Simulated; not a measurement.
**C₆H₁₀: a ladder of functionals and wavefunction methods**

How much do the methods differ for C₆H₁₀? The plan is to run it at one geometry with functionals of several rungs and with coupled cluster. The yardstick is the atomisation energy at the CCSD(T) limit.

Program: an electronic-structure code, Gaussian basis. Level of theory: functionals in def2-TZVPP, the program's frozen cores in correlated methods. These are calculated values, not measurements.

Plan: LDA (SPW92), PBE-D4, revPBE-D4, BLYP-D4, r2SCAN-D4, B97M-V, PBE0-D4, B3LYP-D4, r2SCANh-D4, r2SCAN0-D4, HSE06-D4, BHLYP-D4, CAM-B3LYP-D4, LC-ωPBE, ωB97X-V, ωB97M-V, B2PLYP, PBE-QIDH; CCSD(T)/def2-SVP; CCSD(T)/def2-TZVPP; MP2/def2-QZVPP; extrapolation to the limit; RPA on PBE.

## (1) The geometry

All runs share one geometry, relaxed beforehand with PBE0-D4 in a triple-zeta def2 set.

16 atoms, charge 0, spin multiplicity 1.

Atoms are counted from 1 here; the program's logs count them from 0.

Bond lengths: C1–C2 1.325 Å, C1–H7 1.086 Å, C1–H8 1.084 Å, C2–C3 1.492 Å, C2–H9 1.090 Å, C3–C4 1.535 Å, C3–H10 1.097 Å, C3–H11 1.094 Å, C4–C5 1.492 Å, C4–H12 1.094 Å, C4–H13 1.098 Å, C5–C6 1.326 Å, C5–H14 1.088 Å, C6–H15 1.086 Å, C6–H16 1.084 Å. Angles: C2–C1–H7 121.3°, C2–C1–H8 121.7°, H7–C1–H8 117.0°, C1–C2–C3 125.3°, C1–C2–H9 118.9°, C3–C2–H9 115.8°, C2–C3–C4 113.0°, C2–C3–H10 109.0°, C2–C3–H11 109.9°, C4–C3–H10 108.1°, C4–C3–H11 109.6°, H10–C3–H11 107.1°, C3–C4–C5 113.0°, C3–C4–H12 109.5°, C3–C4–H13 108.4°, C5–C4–H12 109.6°, C5–C4–H13 109.4°, H12–C4–H13 106.8° and more.

## (2) LDA

This LDA is Slater exchange with PW92 correlation.

in.yaml

```yaml
crystal:
  periodic: [false, false, false]
  atoms:
    - {symbol: C, position_ang: [0.345699, -0.388551, 2.458185]}
    - {symbol: C, position_ang: [0.941341, 0.203061, 1.432563]}
    - {symbol: C, position_ang: [1.129106, -0.398085, 0.080008]}
    - {symbol: C, position_ang: [0.438426, 0.401935, -1.032914]}
    - {symbol: C, position_ang: [-1.048314, 0.403005, -0.912145]}
    - {symbol: C, position_ang: [-1.882792, -0.040164, -1.841844]}
    - {symbol: H, position_ang: [-0.056334, -1.393671, 2.374108]}
    - {symbol: H, position_ang: [0.240856, 0.105419, 3.417259]}
    - {symbol: H, position_ang: [1.325434, 1.215070, 1.559028]}
    - {symbol: H, position_ang: [2.201232, -0.440163, -0.146097]}
    - {symbol: H, position_ang: [0.758817, -1.427580, 0.075774]}
    - {symbol: H, position_ang: [0.727805, -0.003021, -2.006866]}
    - {symbol: H, position_ang: [0.807488, 1.435234, -0.997269]}
    - {symbol: H, position_ang: [-1.451511, 0.785772, 0.023237]}
    - {symbol: H, position_ang: [-1.520404, -0.436839, -2.785804]}
    - {symbol: H, position_ang: [-2.956858, -0.021401, -1.697221]}
basis:
  gaussian: {orbitals: def2-TZVPP}
hamiltonian: {xc: lda}
output: {orbitals: {seedname: orbitals}}
```

Command:

```bash
$ dft run in.yaml --threads 2 --pin off --events-out ev --progress --plain --max-ram 22528MiB --backend cuda --devices 0, --max-vram 18GiB
```

Further steps of the session: PBE-D4 (GGA); revPBE-D4 (GGA); BLYP-D4 (GGA); r2SCAN-D4 (meta-GGA); B97M-V (meta-GGA); PBE0-D4 (hybrid); B3LYP-D4 (hybrid); r2SCANh-D4 (hybrid); r2SCAN0-D4 (hybrid); HSE06-D4 (hybrid); BHLYP-D4 (hybrid); CAM-B3LYP-D4 (range-separated); LC-ωPBE (range-separated); ωB97X-V (range-separated); ωB97M-V (range-separated); B2PLYP (double hybrid); PBE-QIDH (double hybrid); CCSD(T) in def2-SVP; CCSD(T) in def2-TZVPP; MP2 in def2-QZVPP; RPA on PBE orbitals.

Q: Predict the results of all the runs planned. Wanted: atomisation energy, CCSD(T)/CBS; farthest beyond LDA; mean size of error, GGA; mean size of error, meta-GGA; mean size of error, hybrid; mean size of error, range-separated; mean size of error, double hybrid; gap, smallest and largest; T1 diagnostic.

**Answer**, as computed:

| quantity | value |
| --- | --- |
| atomisation energy, CCSD(T)/CBS | 6675.0 kJ/mol |
| functionals within 33.4 kJ/mol (0.5 %) | revPBE-D4, BLYP-D4, r2SCAN-D4, B97M-V, B3LYP-D4, r2SCANh-D4, LC-ωPBE, ωB97X-V, ωB97M-V, PBE-QIDH |
| farthest beyond LDA | PBE-D4 (+161.4 kJ/mol) |
| mean size of error, GGA | 59.7 kJ/mol |
| mean size of error, meta-GGA | 20.9 kJ/mol |
| mean size of error, hybrid | 59.4 kJ/mol |
| mean size of error, range-separated | 16.4 kJ/mol |
| mean size of error, double hybrid | 26.1 kJ/mol |
| gap, smallest and largest | 5.24 eV (LDA (SPW92)), 12.49 eV (LC-ωPBE) |
| T1 diagnostic | 0.0103 |
| triples share of the correlation energy | 4.2 % |

**Reading.** The LDA atomisation energy is off by 915.5 kJ/mol (14 %): it overbinds. PBE-D4 misses by +161.4 kJ/mol. Double hybrids carry the basis error of their MP2 part in triple zeta, and no dispersion term here, so their miss is partly the set-up's. The rungs range-separated, meta-GGA, double hybrid miss on average by less than the doubt on the reference (33.4 kJ/mol), so they tie. Misses under about 33.4 kJ/mol are within the doubt on the reference itself, which lacks core-valence correlation, relativity and higher excitations. Hartree-Fock recovers 76 % of the binding; the rest is correlation. CCSD(T) in def2-SVP is off by -231.2 kJ/mol, so the small basis spoils what the method gains. Orbital gaps span 5.2 to 12.5 eV; exact exchange widens them. Against the measured enthalpy of formation, CCSD(T)/CBS is off by +17.8 kJ/mol and PBE-D4 by -143.6 kJ/mol. Left out at every level are anharmonicity, which would lower the calculated values a little, and the spin-orbit lowering of the C atoms, which would raise them a little; core-valence correlation, missing in the reference, would lower it.

**Sources of the measured values.**

CRC Handbook of Chemistry and Physics reports, for the gas of C6H10 at 298.15 K: enthalpy of formation 84.2 kJ/mol.

Run times: 23 of the runs behind this (inputs of 16 atoms) took 1.6 s to 1.7 min of wall time each (median 3.2 s), on one NVIDIA H100 GPU, with 2 threads of AMD EPYC 7R13. Among them: PBE0-D4/def2-TZVPP single point, 2.1 s; LC-wPBE/def2-TZVPP single point, 2.5 s; B3LYP-D4/def2-TZVPP single point, 2.8 s; CCSD(T)/def2-SVP single point, 3.2 s; r2SCAN-D4/def2-TZVPP single point, 4.5 s; PBE0-D4/def2-TZVP vibrational analysis, 1.7 min. The times give a sense of scale, and aren't a controlled comparison. The hosts and some GPUs were shared, so the times are rough. The program was a development build.
